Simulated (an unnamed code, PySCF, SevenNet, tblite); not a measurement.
**Bulk modulus B0 of zinc-blende BAs: levels of theory against measurement**

Reference value: 142 GPa (measured, temperature not stated, no zero-point or thermal correction; as tabulated in PMC11618452 (zinc blende boron arsenide), quoting Tian et al.).

```
level (code)                   value (GPa)  cell (Å³/atom)
-----------------------------  -----------  --------------
GFN1-xTB (tblite)                      157           13.09
SevenNet-0                             129           13.96
LDA (unnamed code)                           147           13.25
PBE (unnamed code)                           131           13.90
PBE-D4 (unnamed code)                        140           13.46
PBEsol-D3(BJ) (unnamed code)                 147           13.23
r²SCAN (unnamed code)                        141           13.68
B3LYP (VWN-RPA form) (unnamed code)          132           14.02
PBE0 (unnamed code)                          147           13.57
Hartree–Fock (unnamed code)                  [?]           14.06
MP2 (PySCF)                            [?]           13.33
CCSD (PySCF)                       146 ± 4           13.47
```

### Question
Complete the blanks.

### Answer

- Hartree–Fock (unnamed code), value (GPa): 149
- MP2 (PySCF), value (GPa): 152 ± 5

Differences against the reference: GFN1-xTB +10.6 %, SevenNet-0 -9.2 %, LDA +3.5 %, PBE -7.7 %, PBE-D4 -1.4 %, PBEsol-D3(BJ) +3.5 %, r²SCAN -0.7 %, B3LYP (VWN-RPA form) -7.0 %, PBE0 +3.5 %, Hartree–Fock +4.9 %, MP2 +7.0 %, CCSD +2.8 %.

The reference's temperature isn't stated, so close values are not ranked against it.

The reference isn't brought to a static lattice, while the calculations are for one, so the differences are not the levels' errors alone. A static lattice is as a rule stiffer than a warm one, by over a tenth in soft solids.  A ± on a computed value is a rough bar: the spread of its extrapolation, a floor set from checks against published values, or a statistical error. GFN1-xTB: the method was fitted mainly to molecules. GFN1-xTB: the run uses a supercell at the zone centre in place of a k mesh. Each level is taken at its own relaxed cell. Cutoffs and k meshes differ between the levels. The unnamed code's density-functional and Hartree–Fock values are scalar-relativistic unless marked +SOC, with PAW data made under PBE.

Machine-learned potentials (SevenNet-0) are trained on DFT data: a solid inside that data is no test of them.

Differences are worked out from the printed values.
